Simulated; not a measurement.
# AlC+ (triplet): trial inputs and their diagnosis

2 inputs are run for AlC+ (triplet) as typed; the log has to tell whether the result can be used and what must change.

Program: an electronic-structure code, Gaussian basis. Level of theory: the settings change from run to run. These are calculated values, not measurements.

17 further runs of the same task are left out: 7 that didn't finish, 10 set aside as unsound or not needed.

**1. The geometry**

The geometry is a PBE0/def2-TZVP stationary point (not a proven minimum) of the parent state, kept for this charge and spin.

2 atoms, charge 1, spin multiplicity 3.

Atoms are counted from 1 here; the program's logs count them from 0.

Bond lengths: Al1–C2 1.967 Å.

As a file:

```xyz
2
charge 1, multiplicity 3
Al    0.0000    0.0000    0.0000
C     0.0000    0.0000    1.9668
```

**2. Try 1**

in.yaml

```yaml
crystal:
  periodic: [false, false, false]
  atoms:
    - {symbol: Al, position_ang: [0.000000, 0.000000, 0.000000]}
    - {symbol: C, position_ang: [0.000000, 0.000000, 1.966767]}
basis:
  gaussian: {orbitals: "6-31G*", point_charges: [{charge: -0.50, position_ang: [4.330, 0.692, 0.326]}]}
total_charge: 1
magnetization: {spin_polarized: false, initial_magnetization: 2}
correlation: {method: sc_nevpt2, electrons: outside_noble_gas, active_space: {window: {electrons: 8, orbitals: 2}}}
```

Launch:

```sh
$ dft run in.yaml --threads 1 --pin off --events-out ev --progress --plain --max-ram 2393MiB
```

What it wrote:

```text
Functional definition: HF
  name "HF"
  cite "Fock, Z. Phys. 61, 126 (1930) doi:10.1007/BF01340294"
  parent pbe
  exchange = exact_x
  correlation = 0
307 factors; integrals over basis functions are off by at most 1.1e-3 eV
mean field evaluation 1: about -7598.5182 eV, gradient 2.5e1 eV
mean field evaluation 2: about -7598.5412 eV, gradient 2.5e1 eV
mean field evaluation 4: about -7601.1394 eV, gradient 4.2e0 eV
mean field evaluation 8: about -7601.6896 eV, gradient 1.1e0 eV
mean field evaluation 16: about -7601.8857 eV, gradient 4.6e-1 eV
mean field evaluation 32: about -7599.9476 eV, gradient 1.3e1 eV
mean field evaluation 64: about -7595.9787 eV, gradient 6.5e0 eV
mean field evaluation 96: about -7601.9540 eV, gradient 1.3e-1 eV
mean field evaluation 128: about -7601.9563 eV, gradient 8.9e-2 eV
mean field evaluation 160: about -7601.8124 eV, gradient 1.3e0 eV
mean field evaluation 192: about -7601.8809 eV, gradient 1.4e-1 eV
mean field evaluation 224: about -7601.9564 eV, gradient 6.2e-2 eV
mean field -7601.95661458 eV, -279.3667527946 hartree, gradient 2.9e-6 eV, S^2 2.000000; 9 other end points of the search recorded, 0 dependent functions left out
reference -7601.95661458 eV, -279.3667527946 hartree; 10, 8 occupied and 24, 26 virtual orbitals, 307 factors
Error: 8 electrons in 2 orbitals form no window around the highest filled level of the reference
```

It took 0.87 s on 1 thread of Arm Neoverse V2, shared host.

**Diagnosis.** The run stopped with an error. The active window can't be built from these electrons and orbitals. Cure: choose counts that fit the spin, the electrons and the basis.

**3. Try 2**

in.yaml

```yaml
crystal:
  periodic: [false, false, false]
  atoms:
    - {symbol: Al, position_ang: [0.300000, 0.000000, 1.966767]}
    - {symbol: C, position_ang: [0.000000, 0.000000, 1.966767]}
basis:
  gaussian: {orbitals: def2-TZVP}
total_charge: 1
magnetization: {spin_polarized: false, initial_magnetization: 2}
correlation: {active_space: {ras: {orbitals: [2, 2, 58], electrons: 6, max_holes: 2, max_particles: 2}, fixed_orbitals: true}}
output: {forces: true}
```

The command is unchanged.

What it wrote (excerpt; [...] marks lines left out):

```text
Functional definition: HF
  name "HF"
  cite "Fock, Z. Phys. 61, 126 (1930) doi:10.1007/BF01340294"
  parent pbe
[...]
427 factors; integrals over basis functions are off by at most 8.5e-4 eV
[...]
a density is far from that of the atoms, so the factors are made again for it
481 factors; integrals over basis functions are off by at most 8.9e-5 eV
[...]
mean field -6705.00487750 eV, -246.4043844326 hartree, gradient 7.0e-6 eV, S^2 2.000000; 8 other end points of the search recorded, 0 dependent functions left out
reference -6705.00487750 eV, -246.4043844326 hartree; 10, 8 occupied and 58, 60 virtual orbitals, 481 factors
state -6708.55203620 eV, -246.5347401105 hartree
[...]
Total energy: -6708.55203620 eV, -246.5347401105 hartree
Atom 0 at     0.300000     0.000000     1.966767 Å, force  6466.110290     0.000000    -0.000000 eV/Å
Atom 1 at     0.000000     0.000000     1.966767 Å, force -6466.110290    -0.000000     0.000000 eV/Å
Dipole moment:     0.115292     0.000000    -0.000000 e Å
```

Wall time 6.5 s (1 thread of Arm Neoverse V2, shared host); peak memory 0.46 GiB.

What is wrong: The run converged, which proves nothing about the input. One atom lies on top of another. The shortest distance is 0.30 Å, against 1.97 Å in the geometry of step 1. Its energy belongs to another geometry. Fix: restore its position.

**4. How the runs ended**

```csv
try,level,ended,cause,time
1,"NEVPT2(8,2)/6-31G*",stopped by an error,the active window can't be built from these electrons and orbitals,0.87 s
2,CISD/def2-TZVP,converged,one atom lies on top of another,6.5 s
```

1 stopped by an error, 1 converged. The input that converges on a wrong geometry or spin is the dangerous one: no error points at it, so geometry and ⟨S²⟩ have to be checked.
